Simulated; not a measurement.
We consider SnS (Pnma, No. 62), described by r²SCAN+rVV10 (PAW).

Settings: plane-wave cutoff 560 eV, 4×8×8 k mesh (along the axes of the cell as run), Fermi–Dirac smearing 0.01 eV, scalar-relativistic PAW data made under PBE.

Cell (relaxed at this level):

SnS is taken in the orthorhombic space group Pnma (No. 62), Pearson symbol oP8. Conventional cell: a = 11.178 Å, b = 3.957 Å, c = 4.444 Å, α = 90.00°, β = 90.00°, γ = 90.00°. Sn on 4c is surrounded by 3 S at 2.636–2.643 Å (trigonal pyramidal). S on 4c has 3 Sn at 2.636–2.643 Å (trigonal pyramidal). (Neighbours: up to the widest gap in distance over summed covalent radii, below 1.35, at either atom; cation-cation and far metal-metal contacts left out.)

Task: What does this level give for the band gap, smallest direct gap on the k points sampled and direct gap at Γ?

Result: 
band gap: 1.07 eV
smallest direct gap on the k points sampled: 1.31 eV
direct gap at Γ: 1.72 eV

Measured, for comparison: band gap 1.08 eV (temperature not stated, no zero-point or thermal correction, compiled measured gap; kind and temperature not stated; as tabulated in Kothakonda et al. (2022), arXiv:2208.02841).

Spin–orbit coupling is not included.

The computed numbers hold no vibrational or temperature effects.
